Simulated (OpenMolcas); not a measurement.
# mPW1PW91/def2-SVP (Cholesky decomposition) run of SiO (SMILES O=[Si]), part 2 of 2

OpenMolcas 26.06. Earlier steps stand in the parts before.

**3. The triplet, same level**

File geom.xyz:

```xyz
2

O     -0.640700     0.231500    -0.324000
Si     0.640700    -0.231500     0.324000
```

File job.input:

```
* OSi Kohn-Sham DFT
&GATEWAY
BasLib = $CurrDir
Coord = geom.xyz
Basis = def2-SVP
Group = NoSym
&SEWARD
High
&SCF
UHF
Spin = 3
KSDFT = HYB_GGA_XC_MPW1PW
PrOrbitals = 0
```

The basis set def2-SVP is read from a file made from the Basis Set Exchange's data (not shown).

Command:

```
export MOLCAS_MEM=1860
pymolcas job.input > job.log
```

The log of the run:

```text
--- Start Module: gateway ---

                                              &GATEWAY

                       available to each process: 1.9 GB of memory, 1 thread

 Basis Set     1 Label: O.DEF2-SVP
 Basis set is read from library:.
 basistype.tbl is not found

 Basis Set     2 Label: SI.DEF2-SVP
 Basis set is read from library:.
 basistype.tbl is not found

++    Symmetry information:
      ---------------------

                    Character Table for C1

                             E
                    a        1  x, y, xy, Rz, z, xz, Ry, yz, Rx, I
--

++    Basis set information:
      ----------------------

      Basis set label: O.DEF2-SVP.........

      Electronic valence basis set:
      ------------------
      Associated Effective Charge   8.000000 au
      Associated Actual Charge      8.000000 au
      Nuclear Model: Point charge

      Shell  nPrim  nBasis  Cartesian Spherical Contaminant
         s       7       3        X
         p       4       2        X
         d       1       1                 X

      Basis set label: SI.DEF2-SVP.........

      Electronic valence basis set:
      ------------------
      Associated Effective Charge  14.000000 au
      Associated Actual Charge     14.000000 au
      Nuclear Model: Point charge

      Shell  nPrim  nBasis  Cartesian Spherical Contaminant
         s      10       4        X
         p       7       3        X
         d       1       1                 X
--

++    Molecular structure info:
      -------------------------

                    ************************************************
                    **** Cartesian Coordinates / bohr, angstrom ****
                    ************************************************

     Center  Label                x              y              z                     x              y              z
        1      O1              -1.210748       0.437472      -0.612271             -0.640700       0.231500      -0.324000
        2      SI2              1.210748      -0.437472       0.612271              0.640700      -0.231500       0.324000
--

            Nuclear Potential Energy             39.28333234 au

--- Stop Module: gateway /rc=_RC_ALL_IS_WELL_ ---

--- Start Module: seward ---

                                              &SEWARD

                       available to each process: 1.9 GB of memory, 1 thread

               SEWARD will generate:
                  Multipole Moment integrals up to order  2
                  Kinetic Energy integrals
                  Nuclear Attraction integrals (point charge)
                  One-Electron Hamiltonian integrals
                  Velocity integrals
                  Orbital angular momentum around (  0.3299  -0.1192   0.1668 )
                  Velocity quadrupole around (  0.3299  -0.1192   0.1668 )
                  Cholesky decomposed two-electron repulsion integrals
                   - CD Threshold:   1.00E-08

                   Integrals are discarded if absolute value <: 1.00E-40
                   Integral cutoff threshold is set to       <: 1.00E-40

            Nuclear Potential Energy             39.28333234 au

      Basis set specifications :
      Symmetry species         a
      Basis functions           32

--- Stop Module: seward /rc=_RC_ALL_IS_WELL_ ---

--- Start Module: scf ---

                                                &SCF

                       available to each process: 1.9 GB of memory, 1 thread

++    Input section:
      --------------

      Header of the integral files:

      Cartesian coordinates in angstrom:
      -----------------------------------------------------
      No.  Label        X            Y            Z
      -----------------------------------------------------
       1   O1        -0.64070000   0.23150000  -0.32400000
       2   SI2        0.64070000  -0.23150000   0.32400000
      -----------------------------------------------------
      Nuclear repulsion energy =   39.28333234
--

++    Orbital specifications:
      -----------------------

      Symmetry species               1
                                     a
      Frozen orbitals                0
      Start temperature = 0.500
      End temperature   = 0.010
      Temperature Factor= 0.460
      Deleted orbitals               0
      Total number of orbitals      32
      Number of basis functions     32
--

      Molecular charge                           0.000

      Numerical integration parameters
      --------------------------------
      Radial quadrature type:                         MHL
      Size of radial grid:                            75
      Lebedev angular grid:                           29
      Angular grid pruned with the crowding factor:  3.00E+00
                                 and fading factor:  6.00E+00
      Screening threshold for integral computation:   1.00E-11
      Radial quadrature accuracy:                     1.00E-25
      Maximum batch size:                             128
      AO values are stored on disk
      The same grid will be used for all iterations.

      DFT functional specifications
      -----------------------------
      Using Libxc version: 6.2.2
      Please cite the following reference:
      S. Lehtola, C. Steigemann, M. J.T. Oliveira, and M. A.L. Marques.,  SoftwareX 7, 1–5 (2018) doi:10.1016/j.softx.2017.11.002

      * mPW1PW

++    Optimization specifications:
      ----------------------------

      SCF Algorithm: LK-Cholesky USCF
      LK screening threshold:                     4.50E-02
      Local-Exchange (LK) algorithm.
       - the density matrix is decomposed
      The actual AO density is used
      Number of density matrices in core                 5
      Maximum number of NDDO SCF iterations            400
      Maximum number of HF SCF iterations              400
      Threshold for SCF energy change             1.00E-09
      Threshold for density matrix                1.00E-04
      Threshold for Fock matrix                   1.50E-04
      Threshold for linear dependence             1.00E-09
      Threshold at which DIIS is turned on        1.50E-01
      Maximum depth in the DIIS procedure                5
      Maximum depth in the BFGS Hessian update          30
      Threshold at which QNR/C2DIIS is turned on  7.50E-02
      Threshold for Norm(delta) (QNR/C2DIIS)      1.00E-03
      All orbitals punched on: UHFORB
--

      Input vectors read from INPORB
      Orbital file label: *Guess orbitals

++ Convergence information
                               UHF [...]      iterations: Energy and convergence statistics

Iter     Tot. [...]      One-elec.       Two-elec.     Energy      Max Dij or  Max Fij      DNorm      TNorm      AccCon     Time
         Energy          Energy          Energy        Change      Delta Norm                                                in Sec.
   1  -363.184574993  -600.997581861   198.529674526   0.00E+00    1.28E-01*   6.23E-01*    6.79E+00   8.71E+01   None         0.
   2  -363.278573865  -603.104731283   200.542825076  -9.40E-02*   2.61E-01*   9.19E-02*    6.80E+00   8.77E+01   EDIIS        0.
   3  -363.929226769  -601.748779742   198.536220631  -6.51E-01*   2.34E-01*   1.46E-01*    6.57E+00   8.72E+01   EDIIS        0.
   4  -363.816346059  -608.367391516   205.267713115   1.13E-01*   4.06E-01*   1.12E-01*    6.53E+00   8.89E+01   EDIIS        0.
   5  -364.198786589  -602.599215265   199.117096334  -3.82E-01*   1.21E-01*   6.65E-02*    6.61E+00   8.73E+01   EDIIS        0.
   6  -364.310611426  -605.666295655   202.072351887  -1.12E-01*   3.22E-01*   5.77E-02*    6.56E+00   8.82E+01   EDIIS        0.
   7  -364.346503748  -603.749759162   200.119923072  -3.59E-02*   6.93E-02*   3.30E-02*    6.62E+00   8.76E+01   EDIIS        0.
   8  -364.369030302  -604.917667710   201.265305066  -2.25E-02*   1.03E-01*   1.53E-02*    6.60E+00   8.80E+01   EDIIS        0.
   9  -364.370313639  -604.299854672   200.646208691  -1.28E-03*   1.23E-02*   1.06E-02*    6.61E+00   8.78E+01   EDIIS        0.
  10  -364.373122202  -604.617825637   200.961371093  -2.81E-03*   4.45E-02*   4.42E-03*    6.61E+00   8.79E+01   EDIIS        0.
  11  -364.372716993  -604.461363228   200.805313893   4.05E-04*   1.93E-02*   2.75E-03*    6.61E+00   8.78E+01   EDIIS        0.
  12  -364.384315890  -604.549063361   200.881415129  -1.16E-02*   2.42E-02*   9.29E-03*    6.68E+00   8.79E+01   EDIIS        0.
  13  -364.392738380  -604.708870259   201.032799537  -8.42E-03*   7.59E-02*   9.84E-03*    6.72E+00   8.79E+01   EDIIS        0.

       Fermi aufbau procedure completed!
      nOcc(alpha)=   12
      nOcc(beta) =   10

  14  -364.390916761  -604.385370857   200.711121754   1.82E-03*   8.12E-03*   5.45E-03*    6.72E+00   8.78E+01   c2DIIS       0.
  15  -364.393114695  -604.628436517   200.951989480  -2.20E-03*   5.69E-03*   6.86E-04*    6.72E+00   8.79E+01   QNRc2DIIS    0.
  16  -364.393117820  -604.638711957   200.962261795  -3.13E-06*   8.12E-03*   6.46E-04*    6.72E+00   8.79E+01   QNRc2DIIS    0.
  17  -364.393117973  -604.629057268   200.952606953  -1.52E-07*   3.54E-03*   6.58E-04*    6.72E+00   8.79E+01   QNRc2DIIS    0.
  18  -364.393120221  -604.632126933   200.955674370  -2.25E-06*   1.89E-03*   8.15E-05     6.72E+00   8.79E+01   QNRc2DIIS    0.
  19  -364.393120343  -604.632446888   200.955994203  -1.21E-07*   1.90E-04    3.18E-05     6.72E+00   8.79E+01   QNRc2DIIS    0.
  20  -364.393120348  -604.631909939   200.955457249  -5.30E-09*   6.67E-05    8.20E-06     6.72E+00   8.79E+01   QNRc2DIIS    0.
  21  -364.393120349  -604.631991231   200.955538540  -6.26E-10    2.43E-05    2.07E-06     6.72E+00   8.79E+01   QNRc2DIIS    0.

       Convergence after  21 Iterations
--

 *****************************************************************************************************************************
 *                                             SCF/KS-DFT Program, Final results                                             *
 *                                                       Final Results                                                       *
 *****************************************************************************************************************************

::    Total KS-DFT energy                            -364.3931203487
      One-electron energy                            -604.6319912309
      Two-electron energy                             200.9555385403
      Nuclear repulsion energy                         39.2833323419
      Kinetic energy (interpolated)                   363.4651507704
      Virial theorem                                    1.0025531184
      Total spin, S(S+1)                                2.0072226704
      Total spin, S                                     1.0024056278
      Max non-diagonal density matrix element           0.0000141417
      Max non-diagonal Fock matrix element              0.0000010184

      No orbitals printed
      No orbitals printed

++    Molecular charges:
      ------------------

      Mulliken charges per centre
      ---------------------------

                            O1                      SI2
                     alpha        beta       alpha        beta
      Total        4.4147      3.9230      7.5853      6.0770
      Total              8.3377                 13.6623

      Charge           -0.3377                  0.3377

      Total electronic charge=   22.000000

      Total            charge=   -0.000000
--

++    Molecular orbitals:
      -------------------

      Title: Natural orbitals

      Molecular orbitals for symmetry species 1: a

          Orbital            1         2         3         4         5         6         7         8         9        10
          Energy          -66.3287  -19.2088   -5.3999   -3.7288   -3.7344   -3.7251   -0.9723   -0.3705   -0.3638   -0.4746
          Occ. No.          2.0000    2.0000    2.0000    2.0000    2.0000    2.0000    1.9999    1.9997    1.9994    1.9974

        1 O1     1s        -0.0001    0.9972   -0.0220    0.0000    0.0113   -0.0000    0.2734   -0.0000    0.0000   -0.0528
        2 O1     1s        -0.0008   -0.0209    0.0007    0.0000    0.0058    0.0000    0.6109   -0.0000    0.0000   -0.1099
        3 O1     1s         0.0050    0.0322   -0.0082    0.0000    0.0146    0.0000    0.3788   -0.0000    0.0000   -0.2284
        4 O1     2px        0.0003    0.0002   -0.0011   -0.0019   -0.0045    0.0083    0.0309    0.0454   -0.3021    0.3638
        5 O1     2px        0.0030    0.0033   -0.0057   -0.0014    0.0047    0.0059   -0.0173    0.0313   -0.2070    0.1889
        6 O1     2py       -0.0001   -0.0001    0.0004   -0.0213    0.0016    0.0058   -0.0112    0.4961   -0.2107   -0.1314
        7 O1     2py       -0.0011   -0.0012    0.0020   -0.0151   -0.0017    0.0041    0.0062    0.3426   -0.1444   -0.0683
[... 21 lines of this table left out ...]
       29 SI2    3d1-       0.0005   -0.0002   -0.0006    0.0009    0.0007   -0.0010   -0.0123   -0.0202    0.0327   -0.0035
       30 SI2    3d0        0.0004   -0.0002   -0.0008    0.0014    0.0007    0.0014   -0.0127   -0.0302   -0.0477   -0.0111
       31 SI2    3d1+      -0.0013    0.0006    0.0021    0.0017   -0.0020    0.0011    0.0356   -0.0375   -0.0358    0.0279
       32 SI2    3d2+      -0.0011    0.0005    0.0016    0.0013   -0.0017   -0.0014    0.0300   -0.0293    0.0461    0.0176

          Orbital           11        12        13        14        15        16        17        18        19        20
          Energy           -0.2966   -0.0912    0.3486    0.6700    0.1604    1.4741    0.9971    0.8989    0.7380    0.6304
          Occ. No.          1.0000    1.0000    0.0026    0.0006    0.0003    0.0001    0.0000    0.0000    0.0000    0.0000

        1 O1     1s         0.0109    0.0000    0.0790    0.0000   -0.0000    0.2265   -0.0000   -0.0224   -0.0000   -0.0026
        2 O1     1s         0.0131    0.0000    0.1695    0.0000   -0.0000    1.2542   -0.0000    0.0960   -0.0000   -0.0326
        3 O1     1s         0.0896    0.0000    0.4882    0.0000   -0.0000   -1.4883   -0.0000   -1.5611    0.0000    0.3495
        4 O1     2px       -0.3536   -0.1466    0.5099    0.3789    0.0083    0.0429   -0.3315   -0.4981   -0.0263   -0.1067
        5 O1     2px       -0.2075   -0.1462   -0.0081   -0.2235   -0.0282   -0.3652    0.6356   -0.4140    0.0819    0.3907
        6 O1     2py        0.1278   -0.1023   -0.1842    0.2643    0.0911   -0.0155   -0.2312    0.1800   -0.2876    0.0386
        7 O1     2py        0.0750   -0.1020    0.0029   -0.1559   -0.3086    0.1320    0.4435    0.1496    0.8952   -0.1412
[... 21 lines of this table left out ...]
       29 SI2    3d1-       0.0055    0.0517   -0.2850    0.2664    0.1377    0.0950    0.3139   -0.3896    0.1831   -0.4243
       30 SI2    3d0        0.0154   -0.0755    0.0996   -0.3890    0.2057   -0.0280   -0.4583   -0.2617    0.2734    0.3608
       31 SI2    3d1+      -0.0388   -0.0567   -0.1011   -0.2923    0.2552    0.0216   -0.3443    0.7973    0.3392   -0.6501
       32 SI2    3d2+      -0.0251    0.0730    0.2268    0.3760    0.1993   -0.0817    0.4430    0.7844    0.2650    0.0844

          Orbital           21        22        23        24        25        26        27        28        29        30
          Energy            0.7850    0.3677    0.5524    0.6990    0.4671    0.6430    0.4473    2.4981    2.4962    2.6369
          Occ. No.          0.0000    0.0000    0.0000    0.0000    0.0000    0.0000    0.0000    0.0000    0.0000    0.0000

        1 O1     1s        -0.1818   -0.0333   -0.0000    0.0036    0.0000    0.0000   -0.0000    0.1501    0.0896   -0.0000
        2 O1     1s        -0.9155   -0.0959   -0.0000    0.4928    0.0000    0.0000    0.0001    1.1022    0.5900   -0.0000
        3 O1     1s         1.0415   -0.2998    0.0000   -2.5190    0.0000    0.0000   -0.0006   -2.3937   -1.1564    0.0001
        4 O1     2px        0.2021   -0.1256    0.0699    0.4502    0.0338   -0.0299    0.0001    0.0197    0.0062    0.0788
        5 O1     2px       -0.7777    0.1112   -0.0338   -1.5305   -0.1673    0.0565   -0.0003   -1.1362   -0.3298   -0.0721
        6 O1     2py       -0.0730    0.0454    0.7636   -0.1627    0.0235   -0.3269   -0.0000   -0.0071   -0.0022    0.0551
        7 O1     2py        0.2810   -0.0402   -0.3684    0.5530   -0.1166    0.6189    0.0001    0.4105    0.1192   -0.0505
[... 21 lines of this table left out ...]
       29 SI2    3d1-      -0.1113   -0.3119    0.0791   -0.1240   -0.1803    0.1169    0.5072   -0.2926   -0.0462    0.0514
       30 SI2    3d0        0.0396    0.0581    0.1183   -0.1857    0.2633    0.1748    0.6261   -0.0072   -0.0522   -0.0749
       31 SI2    3d1+      -0.0411    0.0090    0.1467    0.4943    0.1978    0.2169   -0.1822    0.1539    0.1442   -0.0563
       32 SI2    3d2+       0.0879    0.3090    0.1144    0.3715   -0.2545    0.1692    0.2778    0.3636    0.1182    0.0725

          Orbital           31        32
          Energy            2.5770    2.6439
          Occ. No.          0.0000    0.0000

        1 O1     1s        -0.0000    0.0000
        2 O1     1s        -0.0000    0.0002
        3 O1     1s         0.0000   -0.0004
        4 O1     2px        0.0168    0.0001
        5 O1     2px       -0.0168   -0.0002
        6 O1     2py        0.1846    0.0008
        7 O1     2py       -0.1837   -0.0007
[... 21 lines of this table left out ...]
       29 SI2    3d1-       0.0285    0.0397
       30 SI2    3d0        0.0428    0.0491
       31 SI2    3d1+       0.0534   -0.0140
       32 SI2    3d2+       0.0414    0.0219
--

++    Molecular properties:
      ---------------------

      Charge (e):
                      =   -0.0000
      Dipole Moment (debye):
      Origin of the operator (angstrom)=    0.1746   -0.0631    0.0883
                   X=  2.3413E+00               Y= -8.4597E-01               Z=  1.1840E+00           Total=  2.7567E+00
      Quadrupole Moment (debye*angstrom):
      Origin of the operator (angstrom)=    0.1746   -0.0631    0.0883
                  XX= -1.8120E+01              XY= -2.5673E-01              XZ=  8.9633E-01              YY= -1.6396E+01
                  YZ=  1.3494E+00              ZZ= -1.8382E+01
      In traceless form (debye*angstrom)
                  XX= -7.3095E-01              XY= -3.8509E-01              XZ=  1.3445E+00              YY=  1.8553E+00
                  YZ=  2.0242E+00              ZZ= -1.1243E+00
--

--- Stop Module: scf /rc=_RC_ALL_IS_WELL_ ---
--- Module scf spent 2 seconds ---

.##################.
.# Happy landing! #.
.##################.

    Timing: Wall=3.65 User=3.10 System=0.53
```

Run time: 3.9 s. Hardware: 1 thread of Arm Neoverse V1, shared host; peak memory 0.094 GiB.

**4. What came out**

What follows sums up all 2 parts.

Level: mPW1PW91/def2-SVP (Cholesky decomposition).

| quantity | value |
| --- | --- |
| singlet: total energy | -364.54479 Eh |
| singlet: dipole moment | 2.67 D |
| singlet: HOMO energy | -8.72 eV |
| singlet: LUMO energy | -1.69 eV |
| singlet: HOMO–LUMO gap | 7.02 eV |
| triplet: total energy | -364.39312 Eh |
| triplet: dipole moment | 2.76 D |
| triplet: HOMO energy (highest over α and β) | -4.62 eV |
| triplet: ⟨S²⟩ | 2.007 |
| vertical energy of the triplet above the singlet | 4.127 eV |

At this shape the triplet lies 4.13 eV (398 kJ/mol) above the singlet.
